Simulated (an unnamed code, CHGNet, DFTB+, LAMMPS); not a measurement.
# Ladder of methods for the c axis length of 2H MoS2

Reference value: 12.294 Å (measured, 300 K, not corrected to a static lattice; as tabulated in arXiv:1605.07067).

```
level (code)                value (Å)
-------------------------  ----------
REBO MoS.rebomos (LAMMPS)      12.173
DFTB cp2k-nonscc (DFTB+)       13.254
CHGNet-r²SCAN (CHGNet)         13.075
LDA (unnamed code)               (withheld)
PBE (unnamed code)                   14.797
PBEsol (unnamed code)            (withheld)
PBE-D3(BJ) (unnamed code)        (withheld)
PBE-D4 (unnamed code)                12.162
rVV10 (unnamed code)             (withheld)
r²SCAN (unnamed code)                12.986
r²SCAN+rVV10 (unnamed code)          12.438
HSE06 (unnamed code)                 14.337
```

### Question
What belongs in the gaps?

### Answer

- LDA (unnamed code), value (Å): 12.077
- PBEsol (unnamed code), value (Å): 12.578
- PBE-D3(BJ) (unnamed code), value (Å): 12.090
- rVV10 (unnamed code), value (Å): 12.422

Differences against the reference: REBO MoS.rebomos -0.98 %, DFTB cp2k-nonscc +7.81 %, CHGNet-r²SCAN +6.35 %, LDA -1.77 %, PBE +20 %, PBEsol +2.31 %, PBE-D3(BJ) -1.66 %, PBE-D4 -1.07 %, rVV10 +1.04 %, r²SCAN +5.63 %, r²SCAN+rVV10 +1.17 %, HSE06 +16.6 %.

Leaving aside REBO MoS.rebomos, which can be fitted to such values or carry a doubt: The reference is not for a static lattice or low temperature, so close values are not ranked against it. Off by more than 1.75 % (a bound picked here): DFTB cp2k-nonscc (+7.81 %), CHGNet-r²SCAN (+6.35 %), LDA (-1.77 %), PBE (+20 %), PBEsol (+2.31 %), r²SCAN (+5.63 %), HSE06 (+16.6 %). PBE, r²SCAN and HSE06 were run on the same 2H structure. They lack a dispersion term, so they bind the layers too weakly and the c axis comes out too long.

The measured value isn't corrected to a static lattice, so vibrations enter the comparison. A static lattice is as a rule a little smaller than the measured one.  DFTB cp2k-nonscc: this tight-binding set is not self-consistent in the charges. LDA, PBE, PBEsol, r²SCAN, HSE06: the cell comes from a level without a dispersion term, which matters for the spacing of layers, chains or molecules. Cutoffs and k meshes differ between the levels. The unnamed code's density-functional and Hartree–Fock values are scalar-relativistic unless marked +SOC, with PAW data made under PBE.

Empirical potentials (REBO MoS.rebomos) are fitted to chosen data, which need not cover the solid at hand: agreement can be built in, and what lay outside the fit can be far off. Machine-learned potentials (CHGNet-r²SCAN) are trained on DFT data, which may include these solids.

Differences are worked out from the printed values.
